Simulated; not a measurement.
# LiSi (doublet): one geometry, many settings at distance Si1–Li2 = 3.380 Å, part 2 of 2

Gaussian basis; the settings change from run to run.

### 7 MRCISD+Q(3,9)/6-31G

in.yaml reads:

```yaml
crystal:
  periodic: [false, false, false]
  atoms:
    - {symbol: Si, position_ang: [0.000000, 0.000000, 0.000000]}
    - {symbol: Li, position_ang: [0.000000, 0.000000, 3.380000]}
basis:
  gaussian: {orbitals: 6-31G}
magnetization: {spin_polarized: false, initial_magnetization: 1}
correlation: {method: fic_mrcisd_q, electrons: outside_noble_gas, active_space: {window: {electrons: 3, orbitals: 9}, states: [{multiplicity: 2, weights: [1, 1, 1]}, {multiplicity: 4, weights: [1]}]}}
accuracy: high
scf: {lower_state_search: light}
```

The run is started by

```bash
dft run in.yaml --threads 1 --pin off --events-out ev --progress --plain --max-ram 2393MiB
```

Log:

```text
Functional definition: HF
  name "HF"
  cite "Fock, Z. Phys. 61, 126 (1930) doi:10.1007/BF01340294"
  parent pbe
  exchange = exact_x
  correlation = 0
442 factors; integrals over basis functions are off by at most 3.2e-9 eV
mean field evaluation 1: about -8061.0981 eV, gradient 2.8e0 eV
mean field evaluation 2: about -8061.1156 eV, gradient 2.9e0 eV
mean field evaluation 4: about -8061.2632 eV, gradient 4.2e-1 eV
mean field evaluation 8: about -8061.2677 eV, gradient 9.2e-4 eV
mean field evaluation 16: about -8051.6087 eV, gradient 2.2e1 eV
mean field evaluation 32: about -8060.3601 eV, gradient 7.0e-5 eV
mean field evaluation 64: about -8060.3601 eV, gradient 2.0e-3 eV
mean field evaluation 96: about -8055.0104 eV, gradient 1.4e1 eV
mean field evaluation 128: about -8061.2614 eV, gradient 4.9e-1 eV
mean field evaluation 160: about -8060.3601 eV, gradient 1.1e-4 eV
mean field -8061.26774417 eV, -296.2461254749 hartree, gradient 4.7e-8 eV, S^2 0.750000; 10 other end points of the search recorded, 0 dependent functions left out
reference -8061.26774417 eV, -296.2461254749 hartree; 9, 8 occupied and 13, 14 virtual orbitals, 442 factors
state -8062.09233466 eV, -296.2764286163 hartree
state -8062.08473175 eV, -296.2761492143 hartree
state -8061.64218855 eV, -296.2598860518 hartree
contracted CI cycle   1: correlation 0.00000000 eV, 0.0000000000 hartree, residual 4.08e0 eV
contracted CI cycle   2: correlation -0.61861754 eV, -0.0227337752 hartree, residual 1.22e0 eV
contracted CI cycle   3: correlation -0.68061637 eV, -0.0250121904 hartree, residual 3.84e-1 eV
contracted CI cycle   4: correlation -0.68598513 eV, -0.0252094887 hartree, residual 1.21e-1 eV
contracted CI cycle   5: correlation -0.68649052 eV, -0.0252280614 hartree, residual 3.77e-2 eV
contracted CI cycle   6: correlation -0.68654124 eV, -0.0252299253 hartree, residual 1.16e-2 eV
contracted CI cycle   7: correlation -0.68654606 eV, -0.0252301022 hartree, residual 3.36e-3 eV
contracted CI cycle   8: correlation -0.68654647 eV, -0.0252301173 hartree, residual 1.14e-3 eV
contracted CI cycle   9: correlation -0.68654652 eV, -0.0252301191 hartree, residual 3.59e-4 eV
contracted CI cycle  10: correlation -0.68654652 eV, -0.0252301193 hartree, residual 1.21e-4 eV
contracted CI cycle  11: correlation -0.68654652 eV, -0.0252301193 hartree, residual 3.89e-5 eV
contracted CI cycle  12: correlation -0.68654652 eV, -0.0252301193 hartree, residual 1.14e-5 eV
contracted CI cycle  13: correlation -0.68654652 eV, -0.0252301193 hartree, residual 3.18e-6 eV
state -8062.09233466 eV, -296.2764286163 hartree; corrected -8062.80107752 eV, -296.3024744360 hartree
contracted CI cycle   1: correlation 0.00000000 eV, 0.0000000000 hartree, residual 4.10e0 eV
contracted CI cycle   2: correlation -0.62010584 eV, -0.0227884692 hartree, residual 1.29e0 eV
contracted CI cycle   3: correlation -0.68926795 eV, -0.0253301298 hartree, residual 3.97e-1 eV
contracted CI cycle   4: correlation -0.69511364 eV, -0.0255449550 hartree, residual 1.25e-1 eV
contracted CI cycle   5: correlation -0.69569024 eV, -0.0255661446 hartree, residual 3.71e-2 eV
contracted CI cycle   6: correlation -0.69574042 eV, -0.0255679890 hartree, residual 1.17e-2 eV
contracted CI cycle   7: correlation -0.69574562 eV, -0.0255681800 hartree, residual 3.54e-3 eV
contracted CI cycle   8: correlation -0.69574606 eV, -0.0255681962 hartree, residual 9.84e-4 eV
contracted CI cycle   9: correlation -0.69574610 eV, -0.0255681975 hartree, residual 2.80e-4 eV
contracted CI cycle  10: correlation -0.69574610 eV, -0.0255681976 hartree, residual 8.91e-5 eV
contracted CI cycle  11: correlation -0.69574610 eV, -0.0255681976 hartree, residual 2.67e-5 eV
contracted CI cycle  12: correlation -0.69574610 eV, -0.0255681976 hartree, residual 7.66e-6 eV
contracted CI cycle  13: correlation -0.69574610 eV, -0.0255681976 hartree, residual 2.41e-6 eV
state -8062.08473175 eV, -296.2761492143 hartree; corrected -8062.80321577 eV, -296.3025530153 hartree
contracted CI cycle   1: correlation 0.00000000 eV, 0.0000000000 hartree, residual 4.09e0 eV
contracted CI cycle   2: correlation -0.61871266 eV, -0.0227372707 hartree, residual 1.26e0 eV
contracted CI cycle   3: correlation -0.68514734 eV, -0.0251787004 hartree, residual 4.22e-1 eV
contracted CI cycle   4: correlation -0.69184477 eV, -0.0254248264 hartree, residual 1.21e-1 eV
contracted CI cycle   5: correlation -0.69239023 eV, -0.0254448717 hartree, residual 3.35e-2 eV
contracted CI cycle   6: correlation -0.69243213 eV, -0.0254464114 hartree, residual 1.05e-2 eV
contracted CI cycle   7: correlation -0.69243654 eV, -0.0254465735 hartree, residual 3.66e-3 eV
contracted CI cycle   8: correlation -0.69243706 eV, -0.0254465927 hartree, residual 1.24e-3 eV
contracted CI cycle   9: correlation -0.69243712 eV, -0.0254465949 hartree, residual 4.10e-4 eV
contracted CI cycle  10: correlation -0.69243713 eV, -0.0254465951 hartree, residual 1.33e-4 eV
contracted CI cycle  11: correlation -0.69243713 eV, -0.0254465951 hartree, residual 4.34e-5 eV
contracted CI cycle  12: correlation -0.69243713 eV, -0.0254465951 hartree, residual 1.33e-5 eV
contracted CI cycle  13: correlation -0.69243713 eV, -0.0254465951 hartree, residual 4.04e-6 eV
state -8061.64218855 eV, -296.2598860518 hartree; corrected -8062.35748299 eV, -296.2861726378 hartree
state -8062.31883231 eV, -296.2847522514 hartree
contracted CI cycle   1: correlation 0.00000000 eV, 0.0000000000 hartree, residual 4.04e0 eV
contracted CI cycle   2: correlation -0.60364695 eV, -0.0221836161 hartree, residual 1.18e0 eV
contracted CI cycle   3: correlation -0.67189047 eV, -0.0246915195 hartree, residual 3.99e-1 eV
contracted CI cycle   4: correlation -0.68058894 eV, -0.0250111823 hartree, residual 1.85e-1 eV
contracted CI cycle   5: correlation -0.68261549 eV, -0.0250856566 hartree, residual 9.36e-2 eV
contracted CI cycle   6: correlation -0.68306782 eV, -0.0251022793 hartree, residual 3.77e-2 eV
contracted CI cycle   7: correlation -0.68313037 eV, -0.0251045780 hartree, residual 1.21e-2 eV
contracted CI cycle   8: correlation -0.68313639 eV, -0.0251047994 hartree, residual 4.28e-3 eV
contracted CI cycle   9: correlation -0.68313735 eV, -0.0251048345 hartree, residual 1.80e-3 eV
contracted CI cycle  10: correlation -0.68313753 eV, -0.0251048413 hartree, residual 7.68e-4 eV
contracted CI cycle  11: correlation -0.68313756 eV, -0.0251048422 hartree, residual 2.58e-4 eV
contracted CI cycle  12: correlation -0.68313756 eV, -0.0251048423 hartree, residual 8.90e-5 eV
contracted CI cycle  13: correlation -0.68313756 eV, -0.0251048423 hartree, residual 3.00e-5 eV
contracted CI cycle  14: correlation -0.68313756 eV, -0.0251048423 hartree, residual 1.01e-5 eV
contracted CI cycle  15: correlation -0.68313756 eV, -0.0251048423 hartree, residual 3.41e-6 eV
state -8062.31883231 eV, -296.2847522514 hartree; corrected -8063.03046405 eV, -296.3109042354 hartree
Total energy: -8062.74806008 eV, -296.3005260811 hartree
```

Wall time 7.5 s (1 thread of Arm Neoverse V1, shared host); peak memory 0.3 GiB.

From the report: 90 determinants; active occupations (of the averaged states) 1.33, 0.75, 0.75, 0.15, 0.01, 0.01, 0.00, 0.00, 0.00.

### 8 CCSDT(Q) on ROHF/STO-3G

in.yaml reads:

```yaml
crystal:
  periodic: [false, false, false]
  atoms:
    - {symbol: Si, position_ang: [0.000000, 0.000000, 0.000000]}
    - {symbol: Li, position_ang: [0.000000, 0.000000, 3.380000]}
basis:
  gaussian: {orbitals: STO-3G}
magnetization: {spin_polarized: false, initial_magnetization: 1}
correlation: {method: ccsdt_q, electrons: outside_noble_gas}
scf: {lower_state_search: light}
output: {forces: true}
```

Launched as before.

Log (excerpt; [...] marks lines left out):

```text
Functional definition: HF
  name "HF"
  cite "Fock, Z. Phys. 61, 126 (1930) doi:10.1007/BF01340294"
  parent pbe
[...]
210 factors; integrals over basis functions are off by at most 9.3e-8 eV
[...]
mean field -7967.30354787 eV, -292.7930049519 hartree, gradient 1.1e-6 eV, S^2 0.750000; 12 other end points of the search recorded, 0 dependent functions left out
[...]
determinant -7967.30354787 eV, -292.7930049519 hartree, with singles and doubles -7968.86606651 eV, -292.8504264528 hartree
determinant -7966.79128697 eV, -292.7741797111 hartree, with singles and doubles -7967.90906280 eV, -292.8152572153 hartree
determinant -7965.14042032 eV, -292.7135114805 hartree, with singles and doubles -7966.42221838 eV, -292.7606166907 hartree
determinant -7962.42984816 eV, -292.6138997911 hartree, with singles and doubles -7965.21041261 eV, -292.7160836500 hartree
[...]
determinant -7967.30354787 eV, -292.7930049519 hartree, with singles and doubles -7968.87854395 eV, -292.8508849903 hartree
unrestricted determinant -7968.08714782 eV, -292.8218017190 hartree, S^2 1.5598
6 core orbitals not correlated: weight in the atoms' cores, before any rotation towards them, 1.000 or more for the frozen orbitals, at most 0.000 for the correlated occupied ones
reference -7967.30354787 eV, -292.7930049519 hartree; 3, 2 occupied and 5, 6 virtual orbitals, 210 factors
second order -0.88134791 eV of doubles, -0.00878650 eV of singles
cycle   1  -1.21956160 eV  change   -3.3e-1 eV  update   9.5e-2
[...]
cycle  28  -1.59564903 eV  change    3.9e-9 eV  update   4.2e-7
perturbative correction -0.00194284 eV, -0.0000713981 hartree
[...]
Total energy: -7968.90113974 eV, -292.8517153701 hartree
Atom 0 at     0.000000     0.000000     0.000000 Å, force     0.000000    -0.000000     1.519454 eV/Å
Atom 1 at     0.000000     0.000000     3.380000 Å, force     0.000000    -0.000000    -1.519454 eV/Å
Dipole moment:    -0.000000    -0.000000    -0.831347 e Å
```

It took 3.6 s on 1 thread of Arm Neoverse V1, shared host.

From the report: correlation -1.5976 eV; T1 0.072; largest double amplitude 0.30.

### 9 BCCD/6-31++G**

in.yaml reads:

```yaml
crystal:
  periodic: [false, false, false]
  atoms:
    - {symbol: Si, position_ang: [0.000000, 0.000000, 0.000000]}
    - {symbol: Li, position_ang: [0.000000, 0.000000, 3.380000]}
basis:
  gaussian: {orbitals: "6-31++G**"}
magnetization: {spin_polarized: false, initial_magnetization: 1}
hamiltonian: {xc: {name: B3LYP}}
correlation: {method: bccd, electrons: outside_noble_gas, diis_vectors: 1}
scf: {omitted_lower_state_checks: [cluster_reference]}
output: {forces: true}
```

The command is unchanged.

Log (excerpt; [...] marks lines left out):

```text
Functional definition: B3LYP
  name "B3LYP"
  cite "Stephens, Devlin, Chabalowski & Frisch, J. Phys. Chem. 98, 11623 (1994) doi:10.1021/j100096a001"
  cite "Becke, Phys. Rev. A 38, 3098 (1988) doi:10.1103/PhysRevA.38.3098"
  cite "Lee, Yang & Parr, Phys. Rev. B 37, 785 (1988) doi:10.1103/PhysRevB.37.785"
  cite "Vosko, Wilk & Nusair, Can. J. Phys. 58, 1200 (1980) doi:10.1139/p80-159"
[...]
372 factors; integrals over basis functions are off by at most 2.6e-4 eV
[...]
mean field -8078.78561242 eV, -296.8898952589 hartree, gradient 1.9e-6 eV, S^2 0.750000; 7 other end points of the search recorded, 0 dependent functions left out
6 core orbitals not correlated: weight in the atoms' cores, before any rotation towards them, 1.000 or more for the frozen orbitals, at most 0.000 for the correlated occupied ones
reference -8061.16164272 eV, -296.2422263185 hartree; 3, 2 occupied and 33, 34 virtual orbitals, 372 factors
second order -1.82865965 eV of doubles, -0.12614157 eV of singles
cycle   1  -2.27392839 eV  change   -3.2e-1 eV  update   8.0e-2
[...]
cycle  16  -2.53512834 eV  change    5.7e-8 eV  update   3.4e-7
[...]
Total energy: -8063.69677106 eV, -296.3353905665 hartree
Atom 0 at     0.000000     0.000000     0.000000 Å, force    -0.000000     0.000000     0.708534 eV/Å
Atom 1 at     0.000000     0.000000     3.380000 Å, force     0.000000    -0.000000    -0.708534 eV/Å
Dipole moment:    -0.000000    -0.000000     0.758473 e Å
Checks for a lower state left out: cluster_reference
```

Run time: 9 s. Hardware: 1 thread of Arm Neoverse V1, shared host.

From the report: correlation -2.5351 eV; largest double amplitude 0.09.

### 10 MP2 on ROHF/def2-mTZVP

in.yaml reads:

```yaml
crystal:
  periodic: [false, false, false]
  atoms:
    - {symbol: Si, position_ang: [0.000000, 0.000000, 0.000000]}
    - {symbol: Li, position_ang: [0.000000, 0.000000, 3.380000]}
basis:
  gaussian: {orbitals: def2-mTZVP}
magnetization: {spin_polarized: false, initial_magnetization: 1}
correlation: {method: mp2, electrons: all}
accuracy: high
scf: {lower_state_search: off}
```

Same command.

Log (excerpt; [...] marks lines left out):

```text
Functional definition: HF
  name "HF"
  cite "Fock, Z. Phys. 61, 126 (1930) doi:10.1007/BF01340294"
  parent pbe
[...]
441 factors; integrals over basis functions are off by at most 3.7e-9 eV
[...]
mean field -8061.80446655 eV, -296.2658496584 hartree, gradient 7.1e-9 eV, S^2 0.750000; 0 other end points of the search recorded, 0 dependent functions left out
reference -8061.80446655 eV, -296.2658496584 hartree; 9, 8 occupied and 21, 22 virtual orbitals, 441 factors
second order -2.86685747 eV of doubles, -0.04189400 eV of singles
Total energy: -8064.71321802 eV, -296.3727443032 hartree
Checks for a lower state left out: stability, starts, cluster_reference, orbital_swaps, neighbouring_geometries, increment
```

It took 0.18 s on 1 thread of Arm Neoverse V1, shared host.

### 11 All runs side by side

Where basis and cores are those of an earlier FCI/aug-cc-pVDZ run (-8064.7919 eV), and the records show the same count of frozen orbitals and kind of state, the miss against it is given; a blank cell means that this couldn't be shown. † marks a result that the program doubts.

```csv
level,correlated,functions,energy (eV),from FCI (meV),time
"CASCI(5,3)/6-31G (lowest root of an average)",,22,-8061.2677,,0.36 s
"NEVPT2(1,5)/def2-mTZVP (relativity set) †",outside noble gas,30,-8078.1858,,1.4 s
CCSD on ROHF/aug-cc-pVDZ,outside noble gas,50,-8064.6237,168.3,6.5 s
BCCD(T) on UHF/STO-3G (relativity set),outside noble gas,14,-7981.5586,,1 s
CCSD(T) on UHF/def2-mTZVP,outside noble gas,30,-8064.1538,,6.5 s
"MRCISD+Q(3,9)/6-31G (mean of several states)",outside noble gas,22,-8062.7481,,7.5 s
CCSDT(Q) on ROHF/STO-3G,outside noble gas,14,-7968.9011,,3.6 s
BCCD/6-31++G** (on B3LYP orbitals),outside noble gas,42,-8063.6968,,9 s
MP2 on ROHF/def2-mTZVP,all,30,-8064.7132,,0.18 s
```

### 12 Results

What follows sums up all 2 parts.

| quantity | value |
| --- | --- |
| runs | 9 |
| quickest | MP2 on ROHF/def2-mTZVP, 0.18 s |
| slowest | BCCD/6-31++G** (on B3LYP orbitals), 9 s |

In words: Total energies in different bases, with other cores or another treatment of relativity can't be set against each other. BCCD/6-31++G** (on B3LYP orbitals) took 50 times as long as MP2 on ROHF/def2-mTZVP; the jobs differ in more than the method.
